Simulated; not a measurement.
**BN (triplet): wB97M-V, B2PLYP over vertical spin and charge gaps, def2-QZVPP**

How well do these functionals follow the top wave-function level for BN (triplet) over vertical spin and charge gaps?

Program: an electronic-structure code, Gaussian basis. Level of theory: def2-QZVPP, all electrons in the functionals, frozen cores in the correlation of double hybrids and RPA. These are calculated values, not measurements.

The runs, in order: wB97M-V, B2PLYP, at charge 0, triplet; charge 0, singlet; charge 0, quintet; charge 1, doublet; charge 1, quartet.

2 further runs of the same task are left out: 2 set aside as unsound or not needed.

### Step 1. The geometry

The geometry is a PBE0/def2-TZVP stationary point (not a proven minimum).

2 atoms, charge 0, spin multiplicity 3.

Atoms are counted from 1 here; the program's logs count them from 0.

Bond lengths: B1–N2 1.315 Å.

No dispersion term is added; wB97M-V holds VV10 nonlocal correlation.

The geometry shown and the zero of energy belong to the point charge 0, triplet. The yardstick, UCCSD(T), and other wave-function levels (R restricted, U unrestricted, valence and pair active spaces) come from earlier runs.

### Step 2. wB97M-V, charge 0, triplet

in.yaml reads:

```yaml
crystal:
  periodic: [false, false, false]
  atoms:
    - {symbol: B, position_ang: [0.000000, 0.000000, 0.000000]}
    - {symbol: N, position_ang: [0.000000, 0.000000, 1.315453]}
basis:
  gaussian: {orbitals: "def2-QZVPP.json"}
magnetization: {spin_polarized: true, initial_magnetization: 2}
hamiltonian: {xc: {name: wB97M-V}}
output: {orbitals: {seedname: orbitals}}
```

Launch:

```console
$ dft run in.yaml --threads 1 --pin off --events-out ev --progress --plain --max-ram 2393MiB
```

Log:

```text
Functional definition: wB97M-V
  name "wB97M-V"
  cite "Mardirossian & Head-Gordon, J. Chem. Phys. 144, 214110 (2016) doi:10.1063/1.4952647"
  cite "Becke, J. Chem. Phys. 107, 8554 (1997) doi:10.1063/1.475007"
  cite "Vydrov & Van Voorhis, J. Chem. Phys. 133, 244103 (2010) doi:10.1063/1.3521275"
  # Of w^i u^j: cxij and so on, Table III.
  parameter omega = 0.3/bohr
  parameter cx = 0.15
  parameter cx01 = 1.007
  parameter cx10 = 0.259
  parameter css00 = 0.443
  parameter css04 = -1.437
  parameter css10 = -4.535
  parameter css20 = -3.390
  parameter css43 = 4.278
  parameter cos00 = 1.000
  parameter cos10 = 1.358
  parameter cos20 = 2.924
  parameter cos21 = -8.812
  parameter cos60 = -1.390
  parameter cos61 = 9.142
  parameter b = 6.0
  parameter c = 0.01
  gx(w, u) = 1 - cx + cx01*u + cx10*w
  gss(w, u) = css00 + css04*u^4 + css10*w + css20*w^2 + css43*w^4*u^3
  gos(w, u) = cos00 + cos10*w + (cos20 + cos21*u)*w^2 + (cos60 + cos61*u)*w^6
  exchange = spin_sum(e_x_unif_sr(omega)*gx(b97_w, b97_u_x)) + cx*exact_x_sr(omega) + exact_x_lr(omega)
  correlation = spin_sum(e_c_pw_mod_same_spin*gss(b97_w, b97_u_same))
      + integral(e_c_pw_mod_opposite_spin*gos(b97_w_opposite, b97_u_opposite)) + vv10(b, c)
364 factors; their error is unknown
101 factors; integrals over basis functions are off by at most 2.3e-5 eV
mean field evaluation 1: about -2157.8676 eV, gradient 2.6e1 eV
mean field evaluation 2: about -2154.7565 eV, gradient 3.7e1 eV
mean field evaluation 4: about -2161.0239 eV, gradient 9.3e-1 eV
mean field evaluation 8: about -2161.0773 eV, gradient 1.4e-1 eV
mean field evaluation 16: about -2161.0777 eV, gradient 4.9e-4 eV
mean field -2161.07767059 eV, -79.4181395630 hartree, gradient 3.2e-5 eV, S^2 2.003359; 1 other end points of the search recorded, 0 dependent functions left out
reference -2161.07770839 eV, -79.4181409521 hartree; 7, 5 occupied and 107, 109 virtual orbitals, 364 factors
Total energy: -2161.07770839 eV, -79.4181409521 hartree
```

Wall time 7.5 s (1 thread of Arm Neoverse N1, shared host).

From the report: ⟨S²⟩ of the determinant 2.003 (pure triplet: 2.00).

### Step 3. wB97M-V, charge 0, singlet

in.yaml, as its differences from that of step 2:

```diff
@@ -7,3 +7,3 @@
   gaussian: {orbitals: "def2-QZVPP.json"}
-magnetization: {spin_polarized: true, initial_magnetization: 2}
+magnetization: {spin_polarized: true, initial_magnetization: 0}
 hamiltonian: {xc: {name: wB97M-V}}
```

Launched as before.

Log:

```text
Functional definition: wB97M-V
  name "wB97M-V"
  cite "Mardirossian & Head-Gordon, J. Chem. Phys. 144, 214110 (2016) doi:10.1063/1.4952647"
  cite "Becke, J. Chem. Phys. 107, 8554 (1997) doi:10.1063/1.475007"
  cite "Vydrov & Van Voorhis, J. Chem. Phys. 133, 244103 (2010) doi:10.1063/1.3521275"
  # Of w^i u^j: cxij and so on, Table III.
  parameter omega = 0.3/bohr
  parameter cx = 0.15
  parameter cx01 = 1.007
  parameter cx10 = 0.259
  parameter css00 = 0.443
  parameter css04 = -1.437
  parameter css10 = -4.535
  parameter css20 = -3.390
  parameter css43 = 4.278
  parameter cos00 = 1.000
  parameter cos10 = 1.358
  parameter cos20 = 2.924
  parameter cos21 = -8.812
  parameter cos60 = -1.390
  parameter cos61 = 9.142
  parameter b = 6.0
  parameter c = 0.01
  gx(w, u) = 1 - cx + cx01*u + cx10*w
  gss(w, u) = css00 + css04*u^4 + css10*w + css20*w^2 + css43*w^4*u^3
  gos(w, u) = cos00 + cos10*w + (cos20 + cos21*u)*w^2 + (cos60 + cos61*u)*w^6
  exchange = spin_sum(e_x_unif_sr(omega)*gx(b97_w, b97_u_x)) + cx*exact_x_sr(omega) + exact_x_lr(omega)
  correlation = spin_sum(e_c_pw_mod_same_spin*gss(b97_w, b97_u_same))
      + integral(e_c_pw_mod_opposite_spin*gos(b97_w_opposite, b97_u_opposite)) + vv10(b, c)
364 factors; their error is unknown
101 factors; integrals over basis functions are off by at most 2.3e-5 eV
mean field evaluation 1: about -2150.5770 eV, gradient 4.5e1 eV
mean field evaluation 2: about -2098.6769 eV, gradient 1.0e2 eV
mean field evaluation 4: about -2160.1150 eV, gradient 1.5e0 eV
mean field evaluation 8: about -2160.1268 eV, gradient 7.2e-2 eV
mean field evaluation 16: about -2160.2148 eV, gradient 1.1e0 eV
mean field evaluation 32: about -2160.8728 eV, gradient 7.4e-5 eV
mean field evaluation 64: about -2160.3396 eV, gradient 1.1e-5 eV
mean field -2160.87283739 eV, -79.4106120817 hartree, gradient 1.8e-5 eV, S^2 1.016236; 8 other end points of the search recorded, 0 dependent functions left out
reference -2160.87287517 eV, -79.4106134704 hartree; 6, 6 occupied and 108, 108 virtual orbitals, 364 factors
Total energy: -2160.87287517 eV, -79.4106134704 hartree
```

Run time: 38 s. Hardware: 1 thread of Arm Neoverse N1, shared host.

From the report: ⟨S²⟩ of the determinant 1.016 (pure singlet: 0.00). The determinant is far from a pure spin state, so its energy mixes those of several spin states (harmless only where they are near-degenerate, as at dissociation).

From charge 0, triplet: +19.8 kJ/mol.

### Step 4. wB97M-V, charge 0, quintet

in.yaml, as its differences from that of step 3:

```diff
@@ -7,3 +7,3 @@
   gaussian: {orbitals: "def2-QZVPP.json"}
-magnetization: {spin_polarized: true, initial_magnetization: 0}
+magnetization: {spin_polarized: true, initial_magnetization: 4}
 hamiltonian: {xc: {name: wB97M-V}}
```

The command is unchanged.

Log:

```text
Functional definition: wB97M-V
  name "wB97M-V"
  cite "Mardirossian & Head-Gordon, J. Chem. Phys. 144, 214110 (2016) doi:10.1063/1.4952647"
  cite "Becke, J. Chem. Phys. 107, 8554 (1997) doi:10.1063/1.475007"
  cite "Vydrov & Van Voorhis, J. Chem. Phys. 133, 244103 (2010) doi:10.1063/1.3521275"
  # Of w^i u^j: cxij and so on, Table III.
  parameter omega = 0.3/bohr
  parameter cx = 0.15
  parameter cx01 = 1.007
  parameter cx10 = 0.259
  parameter css00 = 0.443
  parameter css04 = -1.437
  parameter css10 = -4.535
  parameter css20 = -3.390
  parameter css43 = 4.278
  parameter cos00 = 1.000
  parameter cos10 = 1.358
  parameter cos20 = 2.924
  parameter cos21 = -8.812
  parameter cos60 = -1.390
  parameter cos61 = 9.142
  parameter b = 6.0
  parameter c = 0.01
  gx(w, u) = 1 - cx + cx01*u + cx10*w
  gss(w, u) = css00 + css04*u^4 + css10*w + css20*w^2 + css43*w^4*u^3
  gos(w, u) = cos00 + cos10*w + (cos20 + cos21*u)*w^2 + (cos60 + cos61*u)*w^6
  exchange = spin_sum(e_x_unif_sr(omega)*gx(b97_w, b97_u_x)) + cx*exact_x_sr(omega) + exact_x_lr(omega)
  correlation = spin_sum(e_c_pw_mod_same_spin*gss(b97_w, b97_u_same))
      + integral(e_c_pw_mod_opposite_spin*gos(b97_w_opposite, b97_u_opposite)) + vv10(b, c)
364 factors; their error is unknown
101 factors; integrals over basis functions are off by at most 2.3e-5 eV
mean field evaluation 1: about -2155.3726 eV, gradient 1.2e1 eV
mean field evaluation 2: about -2155.9652 eV, gradient 5.8e0 eV
mean field evaluation 4: about -2156.2195 eV, gradient 7.4e-1 eV
mean field evaluation 8: about -2156.2415 eV, gradient 2.0e-2 eV
mean field evaluation 16: about -2155.3451 eV, gradient 6.5e0 eV
mean field -2156.24154979 eV, -79.2404154018 hartree, gradient 4.4e-5 eV, S^2 6.003212; 1 other end points of the search recorded, 0 dependent functions left out
reference -2156.24158704 eV, -79.2404167706 hartree; 8, 4 occupied and 106, 110 virtual orbitals, 364 factors
Total energy: -2156.24158704 eV, -79.2404167706 hartree
```

Wall time 8 s (1 thread of Arm Neoverse N1, shared host).

From the report: ⟨S²⟩ of the determinant 6.003 (pure quintet: 6.00).

From charge 0, triplet: +466.6 kJ/mol.

### Step 5. wB97M-V, charge 1, doublet

in.yaml, as its differences from that of step 4:

```diff
@@ -7,3 +7,4 @@
   gaussian: {orbitals: "def2-QZVPP.json"}
-magnetization: {spin_polarized: true, initial_magnetization: 4}
+total_charge: 1
+magnetization: {spin_polarized: true, initial_magnetization: 1}
 hamiltonian: {xc: {name: wB97M-V}}
```

Same command.

Log:

```text
Functional definition: wB97M-V
  name "wB97M-V"
  cite "Mardirossian & Head-Gordon, J. Chem. Phys. 144, 214110 (2016) doi:10.1063/1.4952647"
  cite "Becke, J. Chem. Phys. 107, 8554 (1997) doi:10.1063/1.475007"
  cite "Vydrov & Van Voorhis, J. Chem. Phys. 133, 244103 (2010) doi:10.1063/1.3521275"
  # Of w^i u^j: cxij and so on, Table III.
  parameter omega = 0.3/bohr
  parameter cx = 0.15
  parameter cx01 = 1.007
  parameter cx10 = 0.259
  parameter css00 = 0.443
  parameter css04 = -1.437
  parameter css10 = -4.535
  parameter css20 = -3.390
  parameter css43 = 4.278
  parameter cos00 = 1.000
  parameter cos10 = 1.358
  parameter cos20 = 2.924
  parameter cos21 = -8.812
  parameter cos60 = -1.390
  parameter cos61 = 9.142
  parameter b = 6.0
  parameter c = 0.01
  gx(w, u) = 1 - cx + cx01*u + cx10*w
  gss(w, u) = css00 + css04*u^4 + css10*w + css20*w^2 + css43*w^4*u^3
  gos(w, u) = cos00 + cos10*w + (cos20 + cos21*u)*w^2 + (cos60 + cos61*u)*w^6
  exchange = spin_sum(e_x_unif_sr(omega)*gx(b97_w, b97_u_x)) + cx*exact_x_sr(omega) + exact_x_lr(omega)
  correlation = spin_sum(e_c_pw_mod_same_spin*gss(b97_w, b97_u_same))
      + integral(e_c_pw_mod_opposite_spin*gos(b97_w_opposite, b97_u_opposite)) + vv10(b, c)
364 factors; their error is unknown
101 factors; integrals over basis functions are off by at most 2.3e-5 eV
mean field evaluation 1: about -2134.9703 eV, gradient 5.4e1 eV
mean field evaluation 2: about -2074.1206 eV, gradient 1.1e2 eV
mean field evaluation 4: about -2148.7713 eV, gradient 1.7e0 eV
mean field evaluation 8: about -2148.8001 eV, gradient 2.8e-1 eV
mean field evaluation 16: about -2148.9097 eV, gradient 1.0e-1 eV
mean field evaluation 32: about -2149.2239 eV, gradient 3.5e-3 eV
mean field evaluation 64: about -2148.9597 eV, gradient 7.1e-1 eV
mean field evaluation 96: about -2149.2141 eV, gradient 5.6e-1 eV
mean field -2149.22386867 eV, -78.9825203773 hartree, gradient 5.1e-6 eV, S^2 1.752598; 6 other end points of the search recorded, 0 dependent functions left out
reference -2149.22390181 eV, -78.9825215952 hartree; 6, 5 occupied and 108, 109 virtual orbitals, 364 factors
Total energy: -2149.22390181 eV, -78.9825215952 hartree
```

Wall time 64 s (1 thread of Arm Neoverse N1, shared host).

From the report: ⟨S²⟩ of the determinant 1.753 (pure doublet: 0.75). The determinant is far from a pure spin state, so its energy mixes those of several spin states (harmless only where they are near-degenerate, as at dissociation).

From charge 0, triplet: +1143.7 kJ/mol.

### Step 6. wB97M-V, charge 1, quartet

in.yaml, as its differences from that of step 5:

```diff
@@ -8,3 +8,3 @@
 total_charge: 1
-magnetization: {spin_polarized: true, initial_magnetization: 1}
+magnetization: {spin_polarized: true, initial_magnetization: 3}
 hamiltonian: {xc: {name: wB97M-V}}
```

Same command.

Log:

```text
Functional definition: wB97M-V
  name "wB97M-V"
  cite "Mardirossian & Head-Gordon, J. Chem. Phys. 144, 214110 (2016) doi:10.1063/1.4952647"
  cite "Becke, J. Chem. Phys. 107, 8554 (1997) doi:10.1063/1.475007"
  cite "Vydrov & Van Voorhis, J. Chem. Phys. 133, 244103 (2010) doi:10.1063/1.3521275"
  # Of w^i u^j: cxij and so on, Table III.
  parameter omega = 0.3/bohr
  parameter cx = 0.15
  parameter cx01 = 1.007
  parameter cx10 = 0.259
  parameter css00 = 0.443
  parameter css04 = -1.437
  parameter css10 = -4.535
  parameter css20 = -3.390
  parameter css43 = 4.278
  parameter cos00 = 1.000
  parameter cos10 = 1.358
  parameter cos20 = 2.924
  parameter cos21 = -8.812
  parameter cos60 = -1.390
  parameter cos61 = 9.142
  parameter b = 6.0
  parameter c = 0.01
  gx(w, u) = 1 - cx + cx01*u + cx10*w
  gss(w, u) = css00 + css04*u^4 + css10*w + css20*w^2 + css43*w^4*u^3
  gos(w, u) = cos00 + cos10*w + (cos20 + cos21*u)*w^2 + (cos60 + cos61*u)*w^6
  exchange = spin_sum(e_x_unif_sr(omega)*gx(b97_w, b97_u_x)) + cx*exact_x_sr(omega) + exact_x_lr(omega)
  correlation = spin_sum(e_c_pw_mod_same_spin*gss(b97_w, b97_u_same))
      + integral(e_c_pw_mod_opposite_spin*gos(b97_w_opposite, b97_u_opposite)) + vv10(b, c)
364 factors; their error is unknown
101 factors; integrals over basis functions are off by at most 2.3e-5 eV
mean field evaluation 1: about -2145.0579 eV, gradient 3.3e1 eV
mean field evaluation 2: about -2145.9754 eV, gradient 2.9e1 eV
mean field evaluation 4: about -2149.6151 eV, gradient 5.7e-1 eV
mean field evaluation 8: about -2149.6276 eV, gradient 2.2e-2 eV
mean field evaluation 16: about -2148.7018 eV, gradient 6.8e0 eV
mean field -2149.62735186 eV, -78.9973481111 hartree, gradient 6.7e-5 eV, S^2 3.752373; 1 other end points of the search recorded, 0 dependent functions left out
reference -2149.62738473 eV, -78.9973493192 hartree; 7, 4 occupied and 107, 110 virtual orbitals, 364 factors
Total energy: -2149.62738473 eV, -78.9973493192 hartree
```

It took 8 s on 1 thread of Arm Neoverse N1, shared host.

From the report: ⟨S²⟩ of the determinant 3.752 (pure quartet: 3.75).

From charge 0, triplet: +1104.8 kJ/mol.

[end of part 1 of 2]
